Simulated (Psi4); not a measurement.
**PF3 (SMILES FP(F)F): a chain of runs, part 1 of 2**

Wanted: a structure relaxation (SVWN-RPA/pcseg-1), then vibrational wavenumbers, then the energy (CCSD(T)/cc-pVDZ), then the excited states (TD-SVWN-RPA/pcseg-1) of PF3. 

The results are computed with Psi4 1.11.

**What was measured.**

From NIST CCCBDB, for the gas: dipole moment 1.03 D.

How close the calculation comes is told below.

## Step 1: The molecule

PF3 has 4 atoms, charge 0, and is taken as a singlet. SMILES: `FP(F)F`. The shape is that of a GFN2-xTB optimisation. The run starts from this shape.

Bond lengths: P1–F2 1.597 Å, P1–F3 1.598 Å, P1–F4 1.598 Å. Angles: F2–P1–F3 94.0°, F2–P1–F4 93.9°, F3–P1–F4 94.0°.

## Step 2: A structure relaxation at SVWN-RPA/pcseg-1 (density fitting) (run 1)

f3p.xyz

```xyz
4
F3P
P     -0.004630     0.005090     0.642290
F      1.349610    -0.029560    -0.203150
F     -0.648490     1.180250    -0.228190
F     -0.696500    -1.155780    -0.210950
```

calc.py

```python
import psi4

psi4.set_memory(1600000000)
psi4.set_num_threads(1)
psi4.core.set_output_file('output.dat', False)

with open('f3p.xyz') as f:
    atoms = ''.join(f.readlines()[2:])
geom = psi4.geometry('0 1\n' + atoms + '')

options = {'geom_maxiter': 60}
psi4.set_options(options)

E = psi4.optimize("svwn/pcseg-1", molecule=geom)
print(f'total energy {E:.8f} hartree = {E * 27.211386:.5f} eV')
print(geom.to_string(dtype='xyz', units='Angstrom'))
```

Run with:

```bash
$ python calc.py
```

output.dat:

```text
gradient() will perform analytic gradient computation.

   => Loading Basis Set <=

    Name: PCSEG-1
    Role: ORBITAL
    Keyword: BASIS

         ---------------------------------------------------------
                                   SCF
                              RKS Reference
                        1 Threads,   1525 MiB Core
         ---------------------------------------------------------

  ==> Geometry <==

    Molecular point group: c1
    Full point group: C1

    Geometry (in Angstrom), charge = 0, multiplicity = 1:

       Center              X                  Y                   Z               Mass
    ------------   -----------------  -----------------  -----------------  -----------------
         P           -0.003997550916     0.004397090040     0.554854020056    30.973761998420
         F            1.350242449084    -0.030252909960    -0.290585979944    18.998403162730
         F           -0.647857550916     1.179557090040    -0.315625979944    18.998403162730
         F           -0.695867550916    -1.156472909960    -0.298385979944    18.998403162730

  Running in c1 symmetry.

  Rotational constants: A =      0.25338  B =      0.25318  C =      0.16260 [cm^-1]
  Rotational constants: A =   7596.04982  B =   7590.17019  C =   4874.58808 [MHz]
  Nuclear repulsion =  189.190298219164447

  Charge       = 0
  Multiplicity = 1
  Electrons    = 42
  Nalpha       = 21
  Nbeta        = 21

  ==> Algorithm <==

  SCF Algorithm Type is DF.
  DIIS enabled.
  MOM disabled.
  Fractional occupation disabled.
  Guess Type is SAD.
  Energy threshold   = 1.00e-08
  Density threshold  = 1.00e-08
  Integral threshold = 1.00e-12

  ==> Primary Basis <==

  Basis Set: PCSEG-1
    Blend: PCSEG-1
    Number of shells: 26
    Number of basis functions: 60
    Number of Cartesian functions: 64
    Spherical Harmonics?: true
    Max angular momentum: 2

  ==> DFT Potential <==

   => LibXC <=

    Version 7.1.2

   => Composite Functional: SVWN <=

    Slater exchange
    Vosko, Wilk & Nusair (VWN5_RPA)

    Deriv               =              1
    GGA                 =          FALSE
    Meta                =          FALSE

    Exchange Hybrid     =          FALSE
    MP2 Hybrid          =          FALSE

   => Exchange Functionals <=

    1.0000         XC_LDA_X

   => Correlation Functionals <=

    1.0000   XC_LDA_C_VWN_RPA

   => LibXC Density Thresholds  <==

    XC_LDA_C_VWN_RPA:  1.00E-15
    XC_LDA_X:  1.00E-15

   => Molecular Quadrature <=

    Radial Scheme          =       TREUTLER
    Pruning Scheme         =           NONE
    Nuclear Scheme         =       TREUTLER

    Blocking Scheme        =         OCTREE
    BS radius alpha        =              1
    Pruning alpha          =              1
    Radial Points          =             75
    Spherical Points       =            302
    Total Points           =          87599
    Total Blocks           =            709
    Max Points             =            256
    Max Functions          =             58
    Weights Tolerance      =       1.00E-15

   => Loading Basis Set <=

    Name: (PCSEG-1 AUX)
    Role: JKFIT
    Keyword: DF_BASIS_SCF

  ==> Integral Setup <==

  DFHelper Memory: AOs need 0.011 GiB; user supplied 1.085 GiB.
  SCF_SUBTYPE=INCORE selected. In-core MEM_DF algorithm will be used.
  Using in-core AOs.

  ==> MemDFJK: Density-Fitted J/K Matrices <==

    J tasked:                   Yes
    K tasked:                    No
    wK tasked:                   No
    Memory [MiB]:              1110
    Algorithm:                 Core
    Schwarz Cutoff:           1E-12
    Mask sparsity (%):       0.3333
    Fitting Condition:        1E-10

   => Auxiliary Basis Set <=

  Basis Set: (PCSEG-1 AUX)
    Blend: DEF2-UNIVERSAL-JKFIT
    Number of shells: 113
    Number of basis functions: 359
    Number of Cartesian functions: 434
    Spherical Harmonics?: true
    Max angular momentum: 4

  Cached 100.0% of DFT collocation blocks in 0.033 [GiB].

  Minimum eigenvalue in the overlap matrix is 4.6695121079E-02.
  Reciprocal condition number of the overlap matrix is 1.3888850575E-02.
    Using symmetric orthogonalization.

  ==> Pre-Iterations <==

  SCF Guess: Superposition of Atomic Densities via on-the-fly atomic UHF (no occupation information).

   -------------------------
    Irrep   Nso     Nmo
   -------------------------
     A         60      60
   -------------------------
    Total      60      60
   -------------------------

  ==> Iterations <==

                           Total Energy        Delta E     RMS |[F,P]|

   @DF-RKS iter SAD:  -638.43156647964327   -6.38432e+02   0.00000e+00
   @DF-RKS iter   1:  -638.51692530010257   -8.53588e-02   9.10114e-03 DIIS/ADIIS
   @DF-RKS iter   2:  -638.22142747926171    2.95498e-01   1.83555e-02 DIIS/ADIIS
   @DF-RKS iter   3:  -638.60908184604307   -3.87654e-01   9.87632e-04 DIIS/ADIIS
   @DF-RKS iter   4:  -638.61074776152725   -1.66592e-03   1.87713e-04 DIIS/ADIIS
   @DF-RKS iter   5:  -638.61079790984149   -5.01483e-05   4.18038e-05 DIIS
   @DF-RKS iter   6:  -638.61079971424192   -1.80440e-06   2.56852e-05 DIIS
   @DF-RKS iter   7:  -638.61080051229033   -7.98048e-07   2.14065e-06 DIIS
   @DF-RKS iter   8:  -638.61080051755971   -5.26938e-09   2.22569e-07 DIIS
   @DF-RKS iter   9:  -638.61080051761564   -5.59339e-11   2.50773e-08 DIIS
   @DF-RKS iter  10:  -638.61080051761530    3.41061e-13   2.15037e-08 DIIS
   @DF-RKS iter  11:  -638.61080051761519    1.13687e-13   8.12012e-10 DIIS
  Energy and wave function converged.

  ==> Post-Iterations <==

   Electrons on quadrature grid:
      Ntotal   =   42.0000062630 ; deviation = 6.263e-06

[... 27 lines left out ...]
  @DF-RKS Final Energy:  -638.61080051761519
[... 6 lines left out ...]
    DFT Exchange-Correlation Energy =     -52.3352063808479073
[... 17 lines left out ...]
 Dipole X            :         -0.0000027           -0.0024701           -0.0024729
[... 120 lines left out ...]
	                                 ==> Convergence Check <==
[... 86 lines left out ...]
    Weights Tolerance      =       1.00E-15
[... 43 lines left out ...]
   @DF-RKS iter   2:  -638.61215486331787    7.26581e-05   2.92275e-04 DIIS/ADIIS
[... 3 lines left out ...]
   @DF-RKS iter   6:  -638.61226426403459   -3.10117e-08   2.82985e-07 DIIS
[... 9 lines left out ...]
    Final Occupation by Irrep:
[... 11 lines left out ...]
    Two-Electron Energy =                 488.1768333059486622
[... 3 lines left out ...]
    Total Energy =                       -638.6122642641734046
[... 58 lines left out ...]
    Weights Tolerance      =       1.00E-15
[... 54 lines left out ...]
	  Convergence Criteria     1.00e-06 *    3.00e-04 *             o    1.20e-03 *             o
[... 89 lines left out ...]
   @DF-RKS iter   1:  -638.61257723477206   -4.70578e-03   1.11269e-04 DIIS/ADIIS
[... 3 lines left out ...]
   @DF-RKS iter   5:  -638.61259583952040   -1.56297e-08   3.89774e-06 DIIS
[... 3 lines left out ...]
  Energy and wave function converged.
[... 17 lines left out ...]
    One-Electron Energy =               -1260.2687747277466315
[... 3 lines left out ...]
    VV10 Nonlocal Energy =                  0.0000000000000000
[... 17 lines left out ...]
 Dipole Z            :          0.2303368            0.3259506            0.5562875
[... 94 lines left out ...]
	   Step    Total Energy     Delta E     Max Force     RMS Force      Max Disp      RMS Disp
[... 90 lines left out ...]
   @DF-RKS iter   0:  -638.61414494919723   -6.38614e+02   1.08503e-04
[... 3 lines left out ...]
   @DF-RKS iter   4:  -638.61256568677720   -4.85844e-08   1.35170e-06 DIIS
[... 3 lines left out ...]
  Energy and wave function converged.
[... 17 lines left out ...]
    One-Electron Energy =               -1260.3886973534581557
[... 3 lines left out ...]
    VV10 Nonlocal Energy =                  0.0000000000000000
[... 17 lines left out ...]
 Dipole Z            :          0.2230200            0.3247811            0.5478011
[... 94 lines left out ...]
	   Step    Total Energy     Delta E     Max Force     RMS Force      Max Disp      RMS Disp
[... 90 lines left out ...]
   @DF-RKS iter   0:  -638.61332756642844   -6.38613e+02   5.97363e-05
[... 3 lines left out ...]
   @DF-RKS iter   4:  -638.61261414430294   -1.02856e-08   6.14014e-07 DIIS
[... 3 lines left out ...]
  Energy and wave function converged.
[... 17 lines left out ...]
    One-Electron Energy =               -1260.4245219771901247
[... 3 lines left out ...]
    VV10 Nonlocal Energy =                  0.0000000000000000
[... 17 lines left out ...]
 Dipole Z            :          0.2189272            0.3240867            0.5430139
[... 94 lines left out ...]
	   Step    Total Energy     Delta E     Max Force     RMS Force      Max Disp      RMS Disp
[... 90 lines left out ...]
   @DF-RKS iter   0:  -638.61315938342295   -6.38613e+02   3.86619e-05
[... 3 lines left out ...]
   @DF-RKS iter   4:  -638.61261425666248   -5.22175e-09   3.47566e-07 DIIS
[... 3 lines left out ...]
  Energy and wave function converged.
[... 17 lines left out ...]
    One-Electron Energy =               -1260.5325908725826594
[... 3 lines left out ...]
    VV10 Nonlocal Energy =                  0.0000000000000000
[... 17 lines left out ...]
 Dipole Z            :          0.2192984            0.3242872            0.5435856
[... 94 lines left out ...]
	   Step    Total Energy     Delta E     Max Force     RMS Force      Max Disp      RMS Disp
[... 90 lines left out ...]
   @DF-RKS iter   0:  -638.61240065567449   -6.38612e+02   3.18232e-05
[... 3 lines left out ...]
   @DF-RKS iter   4:  -638.61257393952633   -5.09203e-10   4.89449e-07 DIIS
[... 3 lines left out ...]
  Energy and wave function converged.
[... 19 lines left out ...]
    Virtual:

      22A     -0.077818    23A     -0.077723    24A      0.019335
      25A      0.167391    26A      0.188840    27A      0.194957
      28A      0.194979    29A      0.462748    30A      0.462786
[... 9 lines of this table left out ...]
      58A      2.756836    59A      2.991246    60A      2.991450

    Final Occupation by Irrep:
              A
    DOCC [    21 ]
    NA   [    21 ]
    NB   [    21 ]

  @DF-RKS Final Energy:  -638.61257393983681

   => Energetics <=

    Nuclear Repulsion Energy =            186.7443035863946648
    One-Electron Energy =               -1260.4694534300012947
    Two-Electron Energy =                 487.4271807805361050
    DFT Exchange-Correlation Energy =     -52.3146048767661824
    Empirical Dispersion Energy =           0.0000000000000000
    VV10 Nonlocal Energy =                  0.0000000000000000
    Total Energy =                       -638.6125739398368069

Computation Completed

Properties will be evaluated at   0.000000,   0.000000,   0.000000 [a0]

Properties computed using the SCF density matrix

 Multipole Moments:

 ------------------------------------------------------------------------------------
     Multipole            Electronic (a.u.)      Nuclear  (a.u.)        Total (a.u.)
 ------------------------------------------------------------------------------------

 L = 1.  Multiply by 2.5417464519 to convert [e a0] to [Debye]
 Dipole X            :         -0.0014047           -0.0026002           -0.0040049
 Dipole Y            :          0.0014103            0.0024142            0.0038245
 Dipole Z            :          0.2179090            0.3239628            0.5418718
 Magnitude           :                                                    0.5419001

 ------------------------------------------------------------------------------------

	total time  =          0 seconds =       0.00 minutes

         ------------------------------------------------------------
                                   SCF GRAD
         ------------------------------------------------------------

  ==> Geometry <==

    Molecular point group: c1
    Full point group: C1

    Geometry (in Angstrom), charge = 0, multiplicity = 1:

       Center              X                  Y                   Z               Mass
    ------------   -----------------  -----------------  -----------------  -----------------
         P           -0.004207975187     0.003907025377     0.524286462409    30.973761998420
         F            1.390750624341    -0.030604151152    -0.273845758370    18.998403162730
         F           -0.667027987627     1.215288855620    -0.299452048286    18.998403162730
         F           -0.716862227403    -1.191054464764    -0.281464773470    18.998403162730

  Nuclear repulsion =  186.744303586394665

   => Molecular Quadrature <=

    Radial Scheme          =       TREUTLER
    Pruning Scheme         =           NONE
    Nuclear Scheme         =       TREUTLER

    Blocking Scheme        =         OCTREE
    BS radius alpha        =              1
    Pruning alpha          =              1
    Radial Points          =             75
    Spherical Points       =            302
    Total Points           =          87604
    Total Blocks           =            713
    Max Points             =            256
    Max Functions          =             58
    Weights Tolerance      =       1.00E-15

  -Total Gradient:
     Atom            X                  Y                   Z
    ------   -----------------  -----------------  -----------------
       1        0.000107007345    -0.000053909253    -0.000106500334
       2       -0.000327104498     0.000088621228     0.000097508273
       3       -0.000229194684    -0.000103151037    -0.000195269876
       4       -0.000022715211     0.000154285132     0.000219095466

	total time  =          1 seconds =       0.02 minutes

    			-----------------------------------------

    			 OPTKING 3.0: for geometry optimizations

    			        with contributions from

    			-----------------------------------------

	                            ===> Fragment 1 <==

	 Z (Atomic Numbers)          Masses                          Geom
	      15.000000            30.973762         -0.00795192  0.00738321  0.99075783
	       9.000000            18.998403          2.62813779 -0.05783346 -0.51749348
	       9.000000            18.998403         -1.26050021  2.29656310 -0.56588236
	       9.000000            18.998403         -1.35467328 -2.25076674 -0.53189134

	 - Coordinate -           - BOHR/RAD -       - ANG/DEG -
	 R(1,2)           =         3.037770           1.607518
	 R(1,3)           =         3.038478           1.607893
	 R(1,4)           =         3.038315           1.607807
[... 5 lines of this table left out ...]
	 O(4,1,2,3)       =        -1.388675         -79.565223

	        --- Internal Coordinate Step in ANG or DEG, aJ/ANG or AJ/DEG ---
	-------------------------------------------------------------------------------
	           Coordinate      Previous         Force          Change          New
	           ----------      --------        ------          ------        ------
	               R(1,2)       1.60752        0.00197        0.00004       1.60756
	               R(1,3)       1.60789        0.00001       -0.00015       1.60774
	               R(1,4)       1.60781        0.00152        0.00010       1.60791
[... 5 lines of this table left out ...]
	           O(4,1,2,3)     -79.56522        0.00001        0.04084     -79.52438
	-------------------------------------------------------------------------------

	                                 ==> Convergence Check <==

	Measures of convergence in internal coordinates in au.

	Criteria marked as inactive (o), active & met (*), and active & unmet ( ).

	----------------------------------------------------------------------------------------------
	   Step    Total Energy     Delta E     Max Force     RMS Force      Max Disp      RMS Disp
	----------------------------------------------------------------------------------------------
	  Convergence Criteria     1.00e-06 *    3.00e-04 *             o    1.20e-03 *             o
	----------------------------------------------------------------------------------------------
	     7    -638.61257394    4.03e-05      2.39e-04 *    1.22e-04 o    8.61e-04 *    4.73e-04 o  ~
	----------------------------------------------------------------------------------------------

Next Geometry in Ang
	Fragment 1 (Ang)

	    P  -0.0044339574   0.0036744098   0.5242339517
	    F   1.3905820887  -0.0299802775  -0.2739204057
	    F  -0.6663553058   1.2153686526  -0.2994664849
	    F  -0.7171403914  -1.1915255197  -0.2813231789

    Final optimized geometry and variables:
    Molecular point group: c1
    Full point group: C1

    Geometry (in Angstrom), charge = 0, multiplicity = 1:

    P           -0.004207975187     0.003907025377     0.524286462409
    F            1.390750624341    -0.030604151152    -0.273845758370
    F           -0.667027987627     1.215288855620    -0.299452048286
    F           -0.716862227403    -1.191054464764    -0.281464773470

[set-up sections that repeat, and orbital energies of the middle runs, are left out above]
```

The script printed:

```text
Some dependencies such as QCElemental have not yet finished migration to pydantic v2. If issues are encountered please downgrade pydantic or upgrade QCElemental as appropriate
	Previous geometry is closer to target in internal coordinates, so using that one.

	Best geometry has RMS(Delta(q)) = 3.77e-06

	Energy has increased in a minimization.
	Energy ratio indicates iffy step.
	Intrafrag trust radius decreased to   0.25.
	Previous geometry is closer to target in internal coordinates, so using that one.

	Best geometry has RMS(Delta(q)) = 1.75e-06

	Previous geometry is closer to target in internal coordinates, so using that one.

	Best geometry has RMS(Delta(q)) = 5.03e-07

	Energy ratio indicates iffy step.
	Intrafrag trust radius decreased to  0.188.
	Previous geometry is closer to target in internal coordinates, so using that one.

	Best geometry has RMS(Delta(q)) = 6.94e-07

	Energy has increased in a minimization.
	Energy ratio indicates iffy step.
	Intrafrag trust radius decreased to 0.0469.
Optimizer: Optimization complete!
total energy -638.61257394 hartree = -17377.53325 eV
4
0 1 F3P
P                    -0.004207975187     0.003907025377     0.524286462409
F                     1.390750624341    -0.030604151152    -0.273845758370
F                    -0.667027987627     1.215288855620    -0.299452048286
F                    -0.716862227403    -1.191054464764    -0.281464773470
```

Run time: 11 s. Hardware: 1 thread of AMD EPYC 9R45 (Zen 5), shared host; peak memory 0.29 GiB.

The path in brief:

```
step  energy from the first frame kept (eV)  largest force (eV/Å)
   0                                 0.0000                0.6847
   1                                -0.0398                0.4168
   2                                -0.0489                0.1558
   3                                -0.0480                0.0607
   4                                -0.0494                0.0258
   5                                -0.0494                0.0279
   6                                -0.0483                0.0181
```

After the run. Bond lengths: P1–F2 1.608 Å, P1–F3 1.608 Å, P1–F4 1.608 Å. Angles: F2–P1–F3 96.9°, F2–P1–F4 96.9°, F3–P1–F4 96.9°.

## Step 3: The harmonic vibrations at SVWN-RPA/pcseg-1 (density fitting) (run 2)

job.in

```
memory 1600 mb

molecule {
  0 1
  P
  F 1 R2
  F 1 R3 2 A3
  F 1 R4 2 A4 3 D4

  R2 = 1.607518
  R3 = 1.607893
  A3 = 96.86518
  R4 = 1.607808
  A4 = 96.88405
  D4 = 97.86087
  units angstrom
}

set basis pcseg-1
set t 298.15
set rotational_symmetry_number 3

e_tot, wfn = frequencies("svwn", return_wfn=True)
```

Run with:

```bash
$ psi4 -i job.in -o job.out -n 1
```

job.out, cut to the lines that bear on the results:

```text
[...]
  Running in c1 symmetry.
[...]
  Nuclear repulsion =  186.744302540968704
[...]
  Multiplicity = 1
[...]
  Nalpha       = 21
  Nbeta        = 21
[...]
    Number of basis functions: 60
[...]
   @DF-RKS iter   1:  -638.52268677972688   -1.25525e-01   8.91628e-03 ADIIS/DIIS
[...]
  -Total Gradient:
     Atom            X                  Y                   Z
    ------   -----------------  -----------------  -----------------
       1        0.000062627555    -0.000012326346     0.000147152979
       2        0.000006092362     0.000113449664    -0.000335083284
       3        0.000281066949     0.000101648219    -0.000099631312
       4       -0.000232504618    -0.000002074541    -0.000134250107
[...]
   @DF-RKS iter  10:  -638.61257364958328   -1.36424e-12   2.02606e-09 DIIS
[...]
  @DF-RKS Final Energy:  -638.61257364958328
   => Energetics <=
    Nuclear Repulsion Energy =            186.7443025409687039
    One-Electron Energy =               -1260.4694505297748037
    Two-Electron Energy =                 487.4271789074545609
    DFT Exchange-Correlation Energy =     -52.3146045682317649
    Empirical Dispersion Energy =           0.0000000000000000
    VV10 Nonlocal Energy =                  0.0000000000000000
    Total Energy =                       -638.6125736495832825
[...]
  ==> Harmonic Vibrational Analysis <==
[...]
  Freq [cm^-1]                 285.7932            286.1388            401.9244
[...]
  IR activ [km/mol]             6.1929              6.3540             29.2385
[...]
  Freq [cm^-1]                 818.7504            820.3874            837.3024
[...]
  IR activ [km/mol]            172.8472            172.8663            116.9589
[...]
  Total E_0, Enthalpy at 0 [K]                                                         -638.60471330 [Eh]
[...]
  Total H, Enthalpy at  298.15 [K]                                                     -638.59953890 [Eh]
[...]
  Total G, Gibbs energy at  298.15 [K]                                                 -638.63105122 [Eh]
[...]
```

The script printed:

```text
Warning: used thermodynamics relations inappropriate for low-frequency modes: ['285.7932' '286.1388' '401.9244']
```

Run time: 22 s. Hardware: 1 thread of AMD EPYC 9R45 (Zen 5), shared host; peak memory 0.29 GiB.

(Continued in part 2 of 2.)
